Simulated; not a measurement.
According to PBEsol in a plane-wave PAW code, SnO2 in the rutile structure (P4_2/mnm) relaxes to a = 4.769 Å, c = 3.211 Å. Sn has 6 nearest neighbours from 2.07 Å (octahedral); O has 3 nearest neighbours from 2.07 Å (trigonal planar). Against the elements it lies at -1684 meV/atom, with no fitted shifts.

It is gapped at this level: 0.92 eV (direct). The valence maximum lies at Γ and the conduction minimum at Γ. HSE06 on the same cell gives 2.76 eV. Gap from PBEsol with spin–orbit coupling: 0.93 eV. The electron mass is 0.17, 0.19, 0.19 mₑ (principal values). The hole mass is 1.3, 1.3, 1.7 mₑ (principal values).

An equation-of-state fit gives a bulk modulus of 184 GPa. The relaxed-ion elastic constants in GPa are C11 = 229, C12 = 161, C13 = 143, C33 = 404, C44 = 89.4, C66 = 191. The elastic constants imply a Debye temperature near 519 K. Perturbation theory gives ε∞ = 4.60 (xx = yy), 4.91 (zz). Born charges are Sn +4.27, O -2.14 e.

Measured, for comparison: a (Å) 4.737 [room temperature; as given in Zenji Hiroi, Progress in Solid State Chemistry (2015), arXiv:1503.02262] against 4.769; c (Å) 3.186 [room temperature; as given in Zenji Hiroi, Progress in Solid State Chemistry (2015), arXiv:1503.02262] against 3.211; ε∞ 4.06 [temperature not stated; as given in Jiangang He, Cesare Franchini, Journal of Physics Condensed Matter (2017), arXiv:1706.08159] against 4.70. The calculation is for a static lattice.

The cell was relaxed with PBEsol under the symmetry of its start. The references are the lowest solids computed at this level, not always the standard phases (solids in place of the gases). Spin–orbit coupling is left out wherever it is not named.

Potentials: the earlier of the program's two PAW sets. The files were generated under PBE; for other functionals the program regenerates the frozen cores, and for LDA and PBEsol the local potential too.
